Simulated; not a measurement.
# SiH₂O (triplet): wB97M-V, B2PLYP, RPA-PBE over a scan of the distance O1–H3 along a hydrogen transfer, cc-pVDZ, part 2 of 3

Gaussian basis; cc-pVDZ, all electrons in the functionals, frozen cores in the correlation of double hybrids and RPA. Earlier steps stand in the parts before.

## Step 12: B2PLYP, 0.960 Å

Input file in.yaml:

```yaml
crystal:
  periodic: [false, false, false]
  atoms:
    - {symbol: O, position_ang: [-0.943555, -0.231644, 0.000000]}
    - {symbol: H, position_ang: [-1.192864, 0.694932, 0.000000]}
    - {symbol: H, position_ang: [0.015974, -0.231644, 0.000000]}
    - {symbol: Si, position_ang: [2.120445, -0.231644, 0.000000]}
basis:
  gaussian: {orbitals: cc-pVDZ}
magnetization: {spin_polarized: true, initial_magnetization: 2}
hamiltonian: {xc: {name: B2PLYP}}
correlation: {electrons: outside_noble_gas}
```

Launch:

```sh
dft run in.yaml --threads 1 --pin off --events-out ev --progress --plain --max-ram 2393MiB
```

Output, cut to the lines that bear on the results:

```text
Functional definition: B2PLYP
  name "B2PLYP"
  cite "Grimme, J. Chem. Phys. 124, 034108 (2006) doi:10.1063/1.2148954"
  cite "Becke, Phys. Rev. A 38, 3098 (1988) doi:10.1103/PhysRevA.38.3098"
  cite "Lee, Yang & Parr, Phys. Rev. B 37, 785 (1988) doi:10.1103/PhysRevB.37.785"
[...]
401 factors; integrals over basis functions are off by at most 1.4e-3 eV
[...]
mean field -9946.10877711 eV, -365.5127558440 hartree, gradient 7.6e-6 eV, S^2 2.006198; 4 other end points of the search recorded, 0 dependent functions left out
6 core orbitals not correlated: weight in the atoms' cores, before any rotation towards them, 1.000 or more for the frozen orbitals, at most 0.000 for the correlated occupied ones
reference -9946.10888656 eV, -365.5127598662 hartree; 7, 5 occupied and 29, 31 virtual orbitals, 401 factors
second order -8.33529063 eV of doubles, -0.00000000 eV of singles
Total energy: -9948.35941503 eV, -365.5954652620 hartree
```

Run time: 3.8 s. Hardware: 1 thread of Arm Neoverse V1, shared host.

From the report: ⟨S²⟩ of the determinant 2.006 (pure triplet: 2.00).

## Step 13: B2PLYP, 1.054 Å

Input file in.yaml:

```yaml
crystal:
  periodic: [false, false, false]
  atoms:
    - {symbol: O, position_ang: [-0.967173, -0.231644, 0.000000]}
    - {symbol: H, position_ang: [-1.216482, 0.694932, 0.000000]}
    - {symbol: H, position_ang: [0.086827, -0.231644, 0.000000]}
    - {symbol: Si, position_ang: [2.096827, -0.231644, 0.000000]}
basis:
  gaussian: {orbitals: cc-pVDZ}
magnetization: {spin_polarized: true, initial_magnetization: 2}
hamiltonian: {xc: {name: B2PLYP}}
correlation: {electrons: outside_noble_gas}
```

Same command.

Output, cut to the lines that bear on the results:

```text
Functional definition: B2PLYP
  name "B2PLYP"
  cite "Grimme, J. Chem. Phys. 124, 034108 (2006) doi:10.1063/1.2148954"
  cite "Becke, Phys. Rev. A 38, 3098 (1988) doi:10.1103/PhysRevA.38.3098"
  cite "Lee, Yang & Parr, Phys. Rev. B 37, 785 (1988) doi:10.1103/PhysRevB.37.785"
[...]
401 factors; integrals over basis functions are off by at most 1.5e-3 eV
[...]
mean field -9945.91060196 eV, -365.5054730415 hartree, gradient 2.3e-6 eV, S^2 2.007593; 4 other end points of the search recorded, 0 dependent functions left out
6 core orbitals not correlated: weight in the atoms' cores, before any rotation towards them, 1.000 or more for the frozen orbitals, at most 0.000 for the correlated occupied ones
reference -9945.91071200 eV, -365.5054770855 hartree; 7, 5 occupied and 29, 31 virtual orbitals, 401 factors
second order -8.52260654 eV of doubles, -0.00000000 eV of singles
Total energy: -9948.21181576 eV, -365.5900410892 hartree
```

It took 3.6 s on 1 thread of Arm Neoverse V1, shared host.

From the report: ⟨S²⟩ of the determinant 2.008 (pure triplet: 2.00).

From 0.960 Å: +14.2 kJ/mol.

## Step 14: B2PLYP, 1.149 Å

Input file in.yaml:

```yaml
crystal:
  periodic: [false, false, false]
  atoms:
    - {symbol: O, position_ang: [-0.990923, -0.231644, 0.000000]}
    - {symbol: H, position_ang: [-1.240232, 0.694932, 0.000000]}
    - {symbol: H, position_ang: [0.158077, -0.231644, 0.000000]}
    - {symbol: Si, position_ang: [2.073077, -0.231644, 0.000000]}
basis:
  gaussian: {orbitals: cc-pVDZ}
magnetization: {spin_polarized: true, initial_magnetization: 2}
hamiltonian: {xc: {name: B2PLYP}}
correlation: {electrons: outside_noble_gas}
```

Launched as before.

Output, cut to the lines that bear on the results:

```text
Functional definition: B2PLYP
  name "B2PLYP"
  cite "Grimme, J. Chem. Phys. 124, 034108 (2006) doi:10.1063/1.2148954"
  cite "Becke, Phys. Rev. A 38, 3098 (1988) doi:10.1103/PhysRevA.38.3098"
  cite "Lee, Yang & Parr, Phys. Rev. B 37, 785 (1988) doi:10.1103/PhysRevB.37.785"
[...]
401 factors; integrals over basis functions are off by at most 1.6e-3 eV
[...]
mean field -9945.51510235 eV, -365.4909386993 hartree, gradient 8.2e-6 eV, S^2 2.011666; 5 other end points of the search recorded, 0 dependent functions left out
6 core orbitals not correlated: weight in the atoms' cores, before any rotation towards them, 1.000 or more for the frozen orbitals, at most 0.000 for the correlated occupied ones
reference -9945.51521308 eV, -365.4909427683 hartree; 7, 5 occupied and 29, 31 virtual orbitals, 401 factors
second order -8.69033109 eV of doubles, -0.00000000 eV of singles
Total energy: -9947.86160247 eV, -365.5771709881 hartree
```

It took 3.9 s on 1 thread of Arm Neoverse V1, shared host.

From the report: ⟨S²⟩ of the determinant 2.012 (pure triplet: 2.00).

From 0.960 Å: +48.0 kJ/mol.

## Step 15: B2PLYP, 1.244 Å

Input file in.yaml:

```yaml
crystal:
  periodic: [false, false, false]
  atoms:
    - {symbol: O, position_ang: [-1.014673, -0.231644, 0.000000]}
    - {symbol: H, position_ang: [-1.263982, 0.694932, 0.000000]}
    - {symbol: H, position_ang: [0.229327, -0.231644, 0.000000]}
    - {symbol: Si, position_ang: [2.049327, -0.231644, 0.000000]}
basis:
  gaussian: {orbitals: cc-pVDZ}
magnetization: {spin_polarized: true, initial_magnetization: 2}
hamiltonian: {xc: {name: B2PLYP}}
correlation: {electrons: outside_noble_gas}
```

Same command.

Output, cut to the lines that bear on the results:

```text
Functional definition: B2PLYP
  name "B2PLYP"
  cite "Grimme, J. Chem. Phys. 124, 034108 (2006) doi:10.1063/1.2148954"
  cite "Becke, Phys. Rev. A 38, 3098 (1988) doi:10.1103/PhysRevA.38.3098"
  cite "Lee, Yang & Parr, Phys. Rev. B 37, 785 (1988) doi:10.1103/PhysRevB.37.785"
[...]
404 factors; integrals over basis functions are off by at most 1.5e-3 eV
[...]
mean field -9945.10140904 eV, -365.4757357503 hartree, gradient 5.8e-6 eV, S^2 2.020550; 4 other end points of the search recorded, 0 dependent functions left out
6 core orbitals not correlated: weight in the atoms' cores, before any rotation towards them, 1.000 or more for the frozen orbitals, at most 0.000 for the correlated occupied ones
reference -9945.10152035 eV, -365.4757398408 hartree; 7, 5 occupied and 29, 31 virtual orbitals, 404 factors
second order -8.76320582 eV of doubles, -0.00000000 eV of singles
Total energy: -9947.46758592 eV, -365.5626911467 hartree
```

Run time: 3.6 s. Hardware: 1 thread of Arm Neoverse V1, shared host.

From the report: ⟨S²⟩ of the determinant 2.021 (pure triplet: 2.00).

From 0.960 Å: +86.0 kJ/mol.

## Step 16: B2PLYP, 1.339 Å

Input file in.yaml:

```yaml
crystal:
  periodic: [false, false, false]
  atoms:
    - {symbol: O, position_ang: [-1.038423, -0.231644, 0.000000]}
    - {symbol: H, position_ang: [-1.287732, 0.694932, 0.000000]}
    - {symbol: H, position_ang: [0.300577, -0.231644, 0.000000]}
    - {symbol: Si, position_ang: [2.025577, -0.231644, 0.000000]}
basis:
  gaussian: {orbitals: cc-pVDZ}
magnetization: {spin_polarized: true, initial_magnetization: 2}
hamiltonian: {xc: {name: B2PLYP}}
correlation: {electrons: outside_noble_gas}
```

Same command.

Output, cut to the lines that bear on the results:

```text
Functional definition: B2PLYP
  name "B2PLYP"
  cite "Grimme, J. Chem. Phys. 124, 034108 (2006) doi:10.1063/1.2148954"
  cite "Becke, Phys. Rev. A 38, 3098 (1988) doi:10.1103/PhysRevA.38.3098"
  cite "Lee, Yang & Parr, Phys. Rev. B 37, 785 (1988) doi:10.1103/PhysRevB.37.785"
[...]
402 factors; integrals over basis functions are off by at most 1.5e-3 eV
[...]
mean field -9944.78857712 eV, -365.4642393893 hartree, gradient 2.9e-6 eV, S^2 2.029484; 6 other end points of the search recorded, 0 dependent functions left out
6 core orbitals not correlated: weight in the atoms' cores, before any rotation towards them, 1.000 or more for the frozen orbitals, at most 0.000 for the correlated occupied ones
reference -9944.78868860 eV, -365.4642434861 hartree; 7, 5 occupied and 29, 31 virtual orbitals, 402 factors
second order -8.64357686 eV of doubles, -0.00000000 eV of singles
Total energy: -9947.12245435 eV, -365.5500077957 hartree
```

Run time: 4.3 s. Hardware: 1 thread of Arm Neoverse V1, shared host.

From the report: ⟨S²⟩ of the determinant 2.029 (pure triplet: 2.00).

From 0.960 Å: +119.3 kJ/mol.

## Step 17: B2PLYP, 1.434 Å

Input file in.yaml:

```yaml
crystal:
  periodic: [false, false, false]
  atoms:
    - {symbol: O, position_ang: [-1.062173, -0.231644, 0.000000]}
    - {symbol: H, position_ang: [-1.311482, 0.694932, 0.000000]}
    - {symbol: H, position_ang: [0.371827, -0.231644, 0.000000]}
    - {symbol: Si, position_ang: [2.001827, -0.231644, 0.000000]}
basis:
  gaussian: {orbitals: cc-pVDZ}
magnetization: {spin_polarized: true, initial_magnetization: 2}
hamiltonian: {xc: {name: B2PLYP}}
correlation: {electrons: outside_noble_gas}
```

The command is unchanged.

Output, cut to the lines that bear on the results:

```text
Functional definition: B2PLYP
  name "B2PLYP"
  cite "Grimme, J. Chem. Phys. 124, 034108 (2006) doi:10.1063/1.2148954"
  cite "Becke, Phys. Rev. A 38, 3098 (1988) doi:10.1103/PhysRevA.38.3098"
  cite "Lee, Yang & Parr, Phys. Rev. B 37, 785 (1988) doi:10.1103/PhysRevB.37.785"
[...]
402 factors; integrals over basis functions are off by at most 1.5e-3 eV
[...]
mean field -9944.61284802 eV, -365.4577814640 hartree, gradient 3.6e-6 eV, S^2 2.027943; 8 other end points of the search recorded, 0 dependent functions left out
6 core orbitals not correlated: weight in the atoms' cores, before any rotation towards them, 1.000 or more for the frozen orbitals, at most 0.000 for the correlated occupied ones
reference -9944.61295923 eV, -365.4577855510 hartree; 7, 5 occupied and 29, 31 virtual orbitals, 402 factors
second order -8.36056017 eV of doubles, -0.00000000 eV of singles
Total energy: -9946.87031048 eV, -365.5407416792 hartree
```

It took 4.7 s on 1 thread of Arm Neoverse V1, shared host.

From the report: ⟨S²⟩ of the determinant 2.028 (pure triplet: 2.00).

From 0.960 Å: +143.7 kJ/mol.

## Step 18: B2PLYP, 1.529 Å

Input file in.yaml:

```yaml
crystal:
  periodic: [false, false, false]
  atoms:
    - {symbol: O, position_ang: [-1.085923, -0.231644, 0.000000]}
    - {symbol: H, position_ang: [-1.335232, 0.694932, 0.000000]}
    - {symbol: H, position_ang: [0.443077, -0.231644, 0.000000]}
    - {symbol: Si, position_ang: [1.978077, -0.231644, 0.000000]}
basis:
  gaussian: {orbitals: cc-pVDZ}
magnetization: {spin_polarized: true, initial_magnetization: 2}
hamiltonian: {xc: {name: B2PLYP}}
correlation: {electrons: outside_noble_gas}
```

Same command.

Output, cut to the lines that bear on the results:

```text
Functional definition: B2PLYP
  name "B2PLYP"
  cite "Grimme, J. Chem. Phys. 124, 034108 (2006) doi:10.1063/1.2148954"
  cite "Becke, Phys. Rev. A 38, 3098 (1988) doi:10.1103/PhysRevA.38.3098"
  cite "Lee, Yang & Parr, Phys. Rev. B 37, 785 (1988) doi:10.1103/PhysRevB.37.785"
[...]
401 factors; integrals over basis functions are off by at most 1.5e-3 eV
[...]
mean field -9944.51224869 eV, -365.4540845068 hartree, gradient 3.3e-6 eV, S^2 2.019995; 8 other end points of the search recorded, 0 dependent functions left out
6 core orbitals not correlated: weight in the atoms' cores, before any rotation towards them, 1.000 or more for the frozen orbitals, at most 0.000 for the correlated occupied ones
reference -9944.51235954 eV, -365.4540885806 hartree; 7, 5 occupied and 29, 31 virtual orbitals, 401 factors
second order -8.04434610 eV of doubles, -0.00000000 eV of singles
Total energy: -9946.68433299 eV, -365.5339071326 hartree
```

Run time: 4.6 s. Hardware: 1 thread of Arm Neoverse V1, shared host.

From the report: ⟨S²⟩ of the determinant 2.020 (pure triplet: 2.00).

From 0.960 Å: +161.6 kJ/mol.

## Step 19: B2PLYP, 1.624 Å

Input file in.yaml:

```yaml
crystal:
  periodic: [false, false, false]
  atoms:
    - {symbol: O, position_ang: [-1.109673, -0.231644, 0.000000]}
    - {symbol: H, position_ang: [-1.358982, 0.694932, 0.000000]}
    - {symbol: H, position_ang: [0.514327, -0.231644, 0.000000]}
    - {symbol: Si, position_ang: [1.954327, -0.231644, 0.000000]}
basis:
  gaussian: {orbitals: cc-pVDZ}
magnetization: {spin_polarized: true, initial_magnetization: 2}
hamiltonian: {xc: {name: B2PLYP}}
correlation: {electrons: outside_noble_gas}
```

Launched as before.

Output, cut to the lines that bear on the results:

```text
Functional definition: B2PLYP
  name "B2PLYP"
  cite "Grimme, J. Chem. Phys. 124, 034108 (2006) doi:10.1063/1.2148954"
  cite "Becke, Phys. Rev. A 38, 3098 (1988) doi:10.1103/PhysRevA.38.3098"
  cite "Lee, Yang & Parr, Phys. Rev. B 37, 785 (1988) doi:10.1103/PhysRevB.37.785"
[...]
401 factors; integrals over basis functions are off by at most 1.5e-3 eV
[...]
mean field -9944.37697790 eV, -365.4491133969 hartree, gradient 3.9e-6 eV, S^2 2.013829; 8 other end points of the search recorded, 0 dependent functions left out
6 core orbitals not correlated: weight in the atoms' cores, before any rotation towards them, 1.000 or more for the frozen orbitals, at most 0.000 for the correlated occupied ones
reference -9944.37708855 eV, -365.4491174632 hartree; 7, 5 occupied and 29, 31 virtual orbitals, 401 factors
second order -7.77413470 eV of doubles, -0.00000000 eV of singles
Total energy: -9946.47610492 eV, -365.5262548921 hartree
```

Wall time 6 s (1 thread of Arm Neoverse V1, shared host).

From the report: ⟨S²⟩ of the determinant 2.014 (pure triplet: 2.00).

From 0.960 Å: +181.7 kJ/mol.

## Step 20: RPA-PBE, 0.892 Å

Input file in.yaml:

```yaml
crystal:
  periodic: [false, false, false]
  atoms:
    - {symbol: O, position_ang: [-0.926673, -0.231644, 0.000000]}
    - {symbol: H, position_ang: [-1.175982, 0.694932, 0.000000]}
    - {symbol: H, position_ang: [-0.034673, -0.231644, 0.000000]}
    - {symbol: Si, position_ang: [2.137327, -0.231644, 0.000000]}
basis:
  gaussian: {orbitals: cc-pVDZ}
magnetization: {spin_polarized: true, initial_magnetization: 2}
hamiltonian: {xc: {name: PBE}}
correlation: {method: rpa, electrons: outside_noble_gas}
```

The command is unchanged.

Output, cut to the lines that bear on the results:

```text
Functional definition: PBE
  name "PBE"
  cite "Perdew, Burke & Ernzerhof, Phys. Rev. Lett. 77, 3865 (1996) doi:10.1103/PhysRevLett.77.3865"
  parent pbe
[...]
400 factors; integrals over basis functions are off by at most 1.5e-3 eV
[...]
mean field -9946.97963465 eV, -365.5447592685 hartree, gradient 8.3e-7 eV, S^2 2.004369; 10 other end points of the search recorded, 0 dependent functions left out
6 core orbitals not correlated: weight in the atoms' cores, before any rotation towards them, 1.000 or more for the frozen orbitals, at most 0.000 for the correlated occupied ones
reference -9927.88544862 eV, -364.8430608743 hartree; 7, 5 occupied and 29, 31 virtual orbitals, 400 factors
Total energy: -9939.42294400 eV, -365.2670560092 hartree
```

It took 9.5 s on 1 thread of Arm Neoverse V1, shared host.

From the report: ⟨S²⟩ of the determinant 2.004 (pure triplet: 2.00).

## Step 21: RPA-PBE, 0.960 Å

Input file in.yaml:

```yaml
crystal:
  periodic: [false, false, false]
  atoms:
    - {symbol: O, position_ang: [-0.943555, -0.231644, 0.000000]}
    - {symbol: H, position_ang: [-1.192864, 0.694932, 0.000000]}
    - {symbol: H, position_ang: [0.015974, -0.231644, 0.000000]}
    - {symbol: Si, position_ang: [2.120445, -0.231644, 0.000000]}
basis:
  gaussian: {orbitals: cc-pVDZ}
magnetization: {spin_polarized: true, initial_magnetization: 2}
hamiltonian: {xc: {name: PBE}}
correlation: {method: rpa, electrons: outside_noble_gas}
```

The command is unchanged.

Output, cut to the lines that bear on the results:

```text
Functional definition: PBE
  name "PBE"
  cite "Perdew, Burke & Ernzerhof, Phys. Rev. Lett. 77, 3865 (1996) doi:10.1103/PhysRevLett.77.3865"
  parent pbe
[...]
401 factors; integrals over basis functions are off by at most 1.4e-3 eV
[...]
mean field -9947.19979721 eV, -365.5528500932 hartree, gradient 1.4e-6 eV, S^2 2.004707; 9 other end points of the search recorded, 0 dependent functions left out
6 core orbitals not correlated: weight in the atoms' cores, before any rotation towards them, 1.000 or more for the frozen orbitals, at most 0.000 for the correlated occupied ones
reference -9927.89101866 eV, -364.8432655697 hartree; 7, 5 occupied and 29, 31 virtual orbitals, 401 factors
Total energy: -9939.58275644 eV, -365.2729290081 hartree
```

Run time: 9.5 s. Hardware: 1 thread of Arm Neoverse V1, shared host.

From the report: ⟨S²⟩ of the determinant 2.005 (pure triplet: 2.00).

## Step 22: RPA-PBE, 1.054 Å

Input file in.yaml:

```yaml
crystal:
  periodic: [false, false, false]
  atoms:
    - {symbol: O, position_ang: [-0.967173, -0.231644, 0.000000]}
    - {symbol: H, position_ang: [-1.216482, 0.694932, 0.000000]}
    - {symbol: H, position_ang: [0.086827, -0.231644, 0.000000]}
    - {symbol: Si, position_ang: [2.096827, -0.231644, 0.000000]}
basis:
  gaussian: {orbitals: cc-pVDZ}
magnetization: {spin_polarized: true, initial_magnetization: 2}
hamiltonian: {xc: {name: PBE}}
correlation: {method: rpa, electrons: outside_noble_gas}
```

Launched as before.

Output, cut to the lines that bear on the results:

```text
Functional definition: PBE
  name "PBE"
  cite "Perdew, Burke & Ernzerhof, Phys. Rev. Lett. 77, 3865 (1996) doi:10.1103/PhysRevLett.77.3865"
  parent pbe
[...]
401 factors; integrals over basis functions are off by at most 1.5e-3 eV
[...]
mean field -9947.14800754 eV, -365.5509468580 hartree, gradient 2.2e-6 eV, S^2 2.005395; 10 other end points of the search recorded, 0 dependent functions left out
6 core orbitals not correlated: weight in the atoms' cores, before any rotation towards them, 1.000 or more for the frozen orbitals, at most 0.000 for the correlated occupied ones
reference -9927.50262198 eV, -364.8289922547 hartree; 7, 5 occupied and 29, 31 virtual orbitals, 401 factors
Total energy: -9939.42956479 eV, -365.2672993187 hartree
```

Wall time 9 s (1 thread of Arm Neoverse V1, shared host).

From the report: ⟨S²⟩ of the determinant 2.005 (pure triplet: 2.00).

From 0.960 Å: +14.8 kJ/mol.

## Step 23: RPA-PBE, 1.149 Å

Input file in.yaml:

```yaml
crystal:
  periodic: [false, false, false]
  atoms:
    - {symbol: O, position_ang: [-0.990923, -0.231644, 0.000000]}
    - {symbol: H, position_ang: [-1.240232, 0.694932, 0.000000]}
    - {symbol: H, position_ang: [0.158077, -0.231644, 0.000000]}
    - {symbol: Si, position_ang: [2.073077, -0.231644, 0.000000]}
basis:
  gaussian: {orbitals: cc-pVDZ}
magnetization: {spin_polarized: true, initial_magnetization: 2}
hamiltonian: {xc: {name: PBE}}
correlation: {method: rpa, electrons: outside_noble_gas}
```

Launched as before.

Output, cut to the lines that bear on the results:

```text
Functional definition: PBE
  name "PBE"
  cite "Perdew, Burke & Ernzerhof, Phys. Rev. Lett. 77, 3865 (1996) doi:10.1103/PhysRevLett.77.3865"
  parent pbe
[...]
401 factors; integrals over basis functions are off by at most 1.6e-3 eV
[...]
mean field -9946.89859802 eV, -365.5417812273 hartree, gradient 8.7e-6 eV, S^2 2.006360; 9 other end points of the search recorded, 0 dependent functions left out
6 core orbitals not correlated: weight in the atoms' cores, before any rotation towards them, 1.000 or more for the frozen orbitals, at most 0.000 for the correlated occupied ones
reference -9926.89983479 eV, -364.8068402341 hartree; 7, 5 occupied and 29, 31 virtual orbitals, 401 factors
Total energy: -9939.07591044 eV, -365.2543027611 hartree
```

Run time: 9 s. Hardware: 1 thread of Arm Neoverse V1, shared host.

From the report: ⟨S²⟩ of the determinant 2.006 (pure triplet: 2.00).

From 0.960 Å: +48.9 kJ/mol.

## Step 24: RPA-PBE, 1.244 Å

Input file in.yaml:

```yaml
crystal:
  periodic: [false, false, false]
  atoms:
    - {symbol: O, position_ang: [-1.014673, -0.231644, 0.000000]}
    - {symbol: H, position_ang: [-1.263982, 0.694932, 0.000000]}
    - {symbol: H, position_ang: [0.229327, -0.231644, 0.000000]}
    - {symbol: Si, position_ang: [2.049327, -0.231644, 0.000000]}
basis:
  gaussian: {orbitals: cc-pVDZ}
magnetization: {spin_polarized: true, initial_magnetization: 2}
hamiltonian: {xc: {name: PBE}}
correlation: {method: rpa, electrons: outside_noble_gas}
```

Launched as before.

Output, cut to the lines that bear on the results:

```text
Functional definition: PBE
  name "PBE"
  cite "Perdew, Burke & Ernzerhof, Phys. Rev. Lett. 77, 3865 (1996) doi:10.1103/PhysRevLett.77.3865"
  parent pbe
[...]
404 factors; integrals over basis functions are off by at most 1.5e-3 eV
[...]
mean field -9946.59725181 eV, -365.5307069581 hartree, gradient 2.0e-6 eV, S^2 2.007268; 10 other end points of the search recorded, 0 dependent functions left out
6 core orbitals not correlated: weight in the atoms' cores, before any rotation towards them, 1.000 or more for the frozen orbitals, at most 0.000 for the correlated occupied ones
reference -9926.28897530 eV, -364.7843915618 hartree; 7, 5 occupied and 29, 31 virtual orbitals, 404 factors
Total energy: -9938.69363715 eV, -365.2402544768 hartree
```

Run time: 8.5 s. Hardware: 1 thread of Arm Neoverse V1, shared host.

From the report: ⟨S²⟩ of the determinant 2.007 (pure triplet: 2.00).

From 0.960 Å: +85.8 kJ/mol.

[end of part 2 of 3]
